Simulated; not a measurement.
# The chlorine atom (doublet): density functionals in aug-cc-pVDZ

Aim: run the chlorine atom (doublet) with a set of functionals in one basis and compare levels, spin and time.

The runs use an electronic-structure code, Gaussian basis; aug-cc-pVDZ, all electrons in the functionals, frozen cores in the correlation of double hybrids and RPA.

To be run: SPW92, PBE, BLYP, revPBE, r2SCAN, B97M-V, PBE0, B3LYP, r2SCANh, r2SCAN0, BHLYP, CAM-B3LYP, wB97X-V, wB97M-V, HSE06, B2PLYP, PBE-QIDH, RPA-PBE.

**1. The atom**

A free atom, in its lowest state of this spin that the program finds.

1 atom, charge 0, spin multiplicity 2.

No dispersion term is added; B97M-V, wB97X-V, wB97M-V hold VV10 nonlocal correlation. B3LYP takes the VWN-RPA correlation. HSE06 is the plane-wave form.

**2. SPW92 (unrestricted)**

Contents of in.yaml:

```yaml
crystal:
  periodic: [false, false, false]
  atoms:
    - {symbol: Cl, position_ang: [0.000000, 0.000000, 0.000000]}
basis:
  gaussian: {orbitals: aug-cc-pVDZ}
magnetization: {spin_polarized: true, initial_magnetization: 1}
hamiltonian: {xc: {name: SPW92}}
```

On the command line:

```console
dft run in.yaml --threads 1 --pin off --events-out ev --progress --plain --max-ram 2393MiB
```

Standard output:

```text
Functional definition: SPW92
  name "SPW92"
  cite "Dirac, Proc. Camb. Phil. Soc. 26, 376 (1930) doi:10.1017/S0305004100016108"
  cite "Slater, Phys. Rev. 81, 385 (1951) doi:10.1103/PhysRev.81.385"
  cite "Perdew & Wang, Phys. Rev. B 45, 13244 (1992) doi:10.1103/PhysRevB.45.13244"
  exchange = slater_x
  correlation = pw_c
246 factors; their error is unknown
mean field evaluation 1: about -12480.0467 eV, gradient 3.4e0 eV
mean field evaluation 2: about -12479.9609 eV, gradient 5.0e0 eV
mean field evaluation 4: about -12480.0596 eV, gradient 3.0e0 eV
mean field evaluation 8: about -12480.0595 eV, gradient 3.0e0 eV
mean field evaluation 16: about -12480.1140 eV, gradient 2.7e-2 eV
mean field evaluation 32: about -12480.1144 eV, gradient 7.5e-2 eV
mean field -12480.11399085 eV, -458.6357298388 hartree, gradient 2.5e-5 eV, S^2 0.751069; 2 other end points of the search recorded, 0 dependent functions left out
reference -12480.11402712 eV, -458.6357311715 hartree; 9, 8 occupied and 18, 19 virtual orbitals, 246 factors
Total energy: -12480.11402712 eV, -458.6357311715 hartree
```

It took 0.33 s on 1 thread of Arm Neoverse V1, shared host.

From the report: ⟨S²⟩ of the determinant 0.751 (pure doublet: 0.75).

**3. PBE (unrestricted)**

in.yaml, as its differences from that of step 2:

```diff
@@ -7,2 +7,3 @@
 magnetization: {spin_polarized: true, initial_magnetization: 1}
-hamiltonian: {xc: {name: SPW92}}
+hamiltonian: {xc: {name: PBE}}
+output: {orbitals: {seedname: orbitals}}
```

The command is unchanged.

Standard output:

```text
Functional definition: PBE
  name "PBE"
  cite "Perdew, Burke & Ernzerhof, Phys. Rev. Lett. 77, 3865 (1996) doi:10.1103/PhysRevLett.77.3865"
  parent pbe
  parameter kappa = 0.804
  parameter beta = 0.06672455060314922
  exchange = pbe_x(kappa = kappa, mu = beta*pi^2/3)
  correlation = pbe_c(beta = beta)
246 factors; their error is unknown
mean field evaluation 1: about -12515.8577 eV, gradient 3.6e0 eV
mean field evaluation 2: about -12515.9153 eV, gradient 2.3e0 eV
mean field evaluation 4: about -12515.9439 eV, gradient 1.4e-2 eV
mean field evaluation 8: about -12515.9367 eV, gradient 1.7e-4 eV
mean field evaluation 16: about -12515.9367 eV, gradient 3.0e-6 eV
mean field -12515.93672033 eV, -459.9521908656 hartree, gradient 9.1e-6 eV, S^2 0.751967; 1 other end points of the search recorded, 0 dependent functions left out
reference -12515.93675940 eV, -459.9521923014 hartree; 9, 8 occupied and 18, 19 virtual orbitals, 246 factors
Total energy: -12515.93675940 eV, -459.9521923014 hartree
```

Run time: 0.39 s. Hardware: 1 thread of Arm Neoverse V1, shared host.

From the report: ⟨S²⟩ of the determinant 0.752 (pure doublet: 0.75).

**4. BLYP (unrestricted)**

in.yaml, as its differences from that of step 3:

```diff
@@ -7,3 +7,2 @@
 magnetization: {spin_polarized: true, initial_magnetization: 1}
-hamiltonian: {xc: {name: PBE}}
-output: {orbitals: {seedname: orbitals}}
+hamiltonian: {xc: {name: BLYP}}
```

Launched as before.

Standard output:

```text
Functional definition: BLYP
  name "BLYP"
  cite "Becke, Phys. Rev. A 38, 3098 (1988) doi:10.1103/PhysRevA.38.3098"
  cite "Lee, Yang & Parr, Phys. Rev. B 37, 785 (1988) doi:10.1103/PhysRevB.37.785"
  parameter beta = 0.0042
  parameter a = 0.04918
  parameter b = 0.132
  parameter c = 0.2533
  parameter d = 0.349
  exchange = b88_x(beta = beta)
  correlation = lyp_c(a = a, b = b, c = c, d = d)
246 factors; their error is unknown
mean field evaluation 1: about -12521.0633 eV, gradient 3.6e0 eV
mean field evaluation 2: about -12521.1115 eV, gradient 2.5e0 eV
mean field evaluation 4: about -12521.1472 eV, gradient 1.2e-2 eV
mean field evaluation 8: about -12521.1396 eV, gradient 1.6e-4 eV
mean field evaluation 16: about -12521.1396 eV, gradient 1.3e-4 eV
mean field -12521.13958313 eV, -460.1433925468 hartree, gradient 6.3e-6 eV, S^2 0.751702; 1 other end points of the search recorded, 0 dependent functions left out
reference -12521.13980824 eV, -460.1434008193 hartree; 9, 8 occupied and 18, 19 virtual orbitals, 246 factors
Total energy: -12521.13980824 eV, -460.1434008193 hartree
```

It took 0.42 s on 1 thread of Arm Neoverse V1, shared host.

From the report: ⟨S²⟩ of the determinant 0.752 (pure doublet: 0.75).

**5. revPBE (unrestricted)**

in.yaml, as its differences from that of step 4:

```diff
@@ -7,2 +7,2 @@
 magnetization: {spin_polarized: true, initial_magnetization: 1}
-hamiltonian: {xc: {name: BLYP}}
+hamiltonian: {xc: {name: revPBE}}
```

The command is unchanged.

Standard output:

```text
Functional definition: revPBE
  name "revPBE"
  cite "Zhang & Yang, Phys. Rev. Lett. 80, 890 (1998) doi:10.1103/PhysRevLett.80.890"
  cite "Perdew, Burke & Ernzerhof, Phys. Rev. Lett. 77, 3865 (1996) doi:10.1103/PhysRevLett.77.3865"
  parameter kappa = 1.245
  parameter beta = 0.06672455060314922
  exchange = pbe_x(kappa = kappa, mu = beta*pi^2/3)
  correlation = pbe_c(beta = beta)
246 factors; their error is unknown
mean field evaluation 1: about -12518.7963 eV, gradient 3.6e0 eV
mean field evaluation 2: about -12518.8557 eV, gradient 2.2e0 eV
mean field evaluation 4: about -12518.8828 eV, gradient 1.4e-2 eV
mean field evaluation 8: about -12518.8756 eV, gradient 2.1e-4 eV
mean field evaluation 16: about -12518.8756 eV, gradient 2.6e-6 eV
mean field -12518.87556029 eV, -460.0601912419 hartree, gradient 1.0e-5 eV, S^2 0.752181; 1 other end points of the search recorded, 0 dependent functions left out
reference -12518.87560901 eV, -460.0601930324 hartree; 9, 8 occupied and 18, 19 virtual orbitals, 246 factors
Total energy: -12518.87560901 eV, -460.0601930324 hartree
```

Wall time 0.39 s (1 thread of Arm Neoverse V1, shared host).

From the report: ⟨S²⟩ of the determinant 0.752 (pure doublet: 0.75).

**6. r2SCAN (unrestricted)**

in.yaml, as its differences from that of step 5:

```diff
@@ -7,2 +7,2 @@
 magnetization: {spin_polarized: true, initial_magnetization: 1}
-hamiltonian: {xc: {name: revPBE}}
+hamiltonian: {xc: {name: r2SCAN}}
```

Same command.

Standard output:

```text
Functional definition: r2SCAN
  name "r2SCAN"
  cite "Furness, Kaplan, Ning, Perdew & Sun, J. Phys. Chem. Lett. 11, 8208 (2020) doi:10.1021/acs.jpclett.0c02405"
  cite "Furness, Kaplan, Ning, Perdew & Sun, J. Phys. Chem. Lett. 11, 9248 (2020) doi:10.1021/acs.jpclett.0c03077"
  parent r2scan
  parameter k0 = 0.174
  parameter k1 = 0.065
  parameter a1 = 4.9479
  exchange = r2scan_x(k0 = k0, k1 = k1, a1 = a1)
  correlation = r2scan_c
246 factors; their error is unknown
mean field evaluation 1: about -12520.1743 eV, gradient 3.5e0 eV
mean field evaluation 2: about -12520.2499 eV, gradient 1.4e0 eV
mean field evaluation 4: about -12520.2608 eV, gradient 1.7e-2 eV
mean field evaluation 8: about -12520.2547 eV, gradient 8.8e-4 eV
mean field evaluation 16: about -12520.2547 eV, gradient 2.7e-5 eV
mean field -12520.25473390 eV, -460.1108749372 hartree, gradient 8.6e-5 eV, S^2 0.753918; 1 other end points of the search recorded, 0 dependent functions left out
reference -12520.25475235 eV, -460.1108756154 hartree; 9, 8 occupied and 18, 19 virtual orbitals, 246 factors
Total energy: -12520.25475235 eV, -460.1108756154 hartree
```

Wall time 1.2 s (1 thread of Arm Neoverse V1, shared host).

From the report: ⟨S²⟩ of the determinant 0.754 (pure doublet: 0.75).

**7. B97M-V (unrestricted)**

in.yaml, as its differences from that of step 6:

```diff
@@ -7,2 +7,2 @@
 magnetization: {spin_polarized: true, initial_magnetization: 1}
-hamiltonian: {xc: {name: r2SCAN}}
+hamiltonian: {xc: {name: B97M-V}}
```

Launched as before.

Standard output, shortened:

```text
Functional definition: B97M-V
  name "B97M-V"
  cite "Mardirossian & Head-Gordon, J. Chem. Phys. 142, 074111 (2015) doi:10.1063/1.4907719"
  cite "Becke, J. Chem. Phys. 107, 8554 (1997) doi:10.1063/1.475007"
  cite "Vydrov & Van Voorhis, J. Chem. Phys. 133, 244103 (2010) doi:10.1063/1.3521275"
  # Of w^i u^j: cxij and so on, Table III.
[...]
  gx(w, u) = cx00 + cx01*u + cx02*u^2 + (cx10 + cx11*u)*w
  gss(w, u) = css00 + css02*u^2 + css10*w + (css32*w^3 + css42*w^4)*u^2
  gos(w, u) = cos00 + cos01*u + cos03*u^3 + cos10*w + cos32*w^3*u^2
[...]
      + integral(e_c_pw_mod_opposite_spin*gos(b97_w_opposite, b97_u_opposite)) + vv10(b, c)
246 factors; their error is unknown
[...]
mean field -12517.87083223 eV, -460.0232681667 hartree, gradient 2.7e-5 eV, S^2 0.753103; 2 other end points of the search recorded, 0 dependent functions left out
reference -12517.87089214 eV, -460.0232703684 hartree; 9, 8 occupied and 18, 19 virtual orbitals, 246 factors
Total energy: -12517.87089214 eV, -460.0232703684 hartree
```

It took 1.9 s on 1 thread of Arm Neoverse V1, shared host.

From the report: ⟨S²⟩ of the determinant 0.753 (pure doublet: 0.75).

**8. PBE0 (unrestricted)**

in.yaml, as its differences from that of step 7:

```diff
@@ -7,2 +7,3 @@
 magnetization: {spin_polarized: true, initial_magnetization: 1}
-hamiltonian: {xc: {name: B97M-V}}
+hamiltonian: {xc: {name: PBE0}}
+output: {orbitals: {seedname: orbitals}}
```

The command is unchanged.

Standard output:

```text
Functional definition: PBE0
  name "PBE0"
  cite "Adamo & Barone, J. Chem. Phys. 110, 6158 (1999) doi:10.1063/1.478522"
  cite "Perdew, Burke & Ernzerhof, Phys. Rev. Lett. 77, 3865 (1996) doi:10.1103/PhysRevLett.77.3865"
  parent pbe
  parameter a = 0.25
  parameter kappa = 0.804
  parameter beta = 0.06672455060314922
  exchange = (1 - a)*pbe_x(kappa = kappa, mu = beta*pi^2/3) + a*exact_x
  correlation = pbe_c(beta = beta)
153 factors; integrals over basis functions are off by at most 6.1e-5 eV
mean field evaluation 1: about -12516.9642 eV, gradient 3.1e0 eV
mean field evaluation 2: about -12517.0250 eV, gradient 9.1e-1 eV
mean field evaluation 4: about -12517.0307 eV, gradient 3.8e-1 eV
mean field evaluation 8: about -12517.0315 eV, gradient 2.2e-4 eV
mean field -12517.03150690 eV, -459.9924235298 hartree, gradient 1.9e-5 eV, S^2 0.752840; 0 other end points of the search recorded, 0 dependent functions left out
reference -12517.03153751 eV, -459.9924246549 hartree; 9, 8 occupied and 18, 19 virtual orbitals, 153 factors
Total energy: -12517.03153751 eV, -459.9924246549 hartree
```

Wall time 0.33 s (1 thread of Arm Neoverse V1, shared host).

From the report: ⟨S²⟩ of the determinant 0.753 (pure doublet: 0.75).

**9. B3LYP (unrestricted)**

in.yaml, as its differences from that of step 8:

```diff
@@ -7,3 +7,2 @@
 magnetization: {spin_polarized: true, initial_magnetization: 1}
-hamiltonian: {xc: {name: PBE0}}
-output: {orbitals: {seedname: orbitals}}
+hamiltonian: {xc: {name: B3LYP}}
```

Same command.

Standard output, shortened:

```text
Functional definition: B3LYP
  name "B3LYP"
  cite "Stephens, Devlin, Chabalowski & Frisch, J. Phys. Chem. 98, 11623 (1994) doi:10.1021/j100096a001"
  cite "Becke, Phys. Rev. A 38, 3098 (1988) doi:10.1103/PhysRevA.38.3098"
  cite "Lee, Yang & Parr, Phys. Rev. B 37, 785 (1988) doi:10.1103/PhysRevB.37.785"
  cite "Vosko, Wilk & Nusair, Can. J. Phys. 58, 1200 (1980) doi:10.1139/p80-159"
[...]
153 factors; integrals over basis functions are off by at most 6.1e-5 eV
[...]
mean field -12521.63143713 eV, -460.1614678479 hartree, gradient 1.2e-5 eV, S^2 0.752233; 0 other end points of the search recorded, 0 dependent functions left out
reference -12521.63161360 eV, -460.1614743329 hartree; 9, 8 occupied and 18, 19 virtual orbitals, 153 factors
Total energy: -12521.63161360 eV, -460.1614743329 hartree
```

Run time: 0.36 s. Hardware: 1 thread of Arm Neoverse V1, shared host.

From the report: ⟨S²⟩ of the determinant 0.752 (pure doublet: 0.75).

**10. r2SCANh (unrestricted)**

in.yaml, as its differences from that of step 9:

```diff
@@ -7,2 +7,2 @@
 magnetization: {spin_polarized: true, initial_magnetization: 1}
-hamiltonian: {xc: {name: B3LYP}}
+hamiltonian: {xc: {name: r2SCANh}}
```

Launched as before.

Standard output, shortened:

```text
Functional definition: r2SCANh
  name "r2SCANh"
  cite "Bursch, Neugebauer, Ehlert & Grimme, J. Chem. Phys. 156, 134105 (2022) doi:10.1063/5.0086040"
  cite "Furness, Kaplan, Ning, Perdew & Sun, J. Phys. Chem. Lett. 11, 8208 (2020) doi:10.1021/acs.jpclett.0c02405"
  cite "Furness, Kaplan, Ning, Perdew & Sun, J. Phys. Chem. Lett. 11, 9248 (2020) doi:10.1021/acs.jpclett.0c03077"
  parent r2scan
[...]
153 factors; integrals over basis functions are off by at most 6.1e-5 eV
[...]
mean field -12520.25623120 eV, -460.1109299622 hartree, gradient 1.5e-5 eV, S^2 0.754100; 0 other end points of the search recorded, 0 dependent functions left out
reference -12520.25624791 eV, -460.1109305763 hartree; 9, 8 occupied and 18, 19 virtual orbitals, 153 factors
Total energy: -12520.25624791 eV, -460.1109305763 hartree
```

Run time: 0.81 s. Hardware: 1 thread of Arm Neoverse V1, shared host.

From the report: ⟨S²⟩ of the determinant 0.754 (pure doublet: 0.75).

(Part 1 of 2 ends here.)
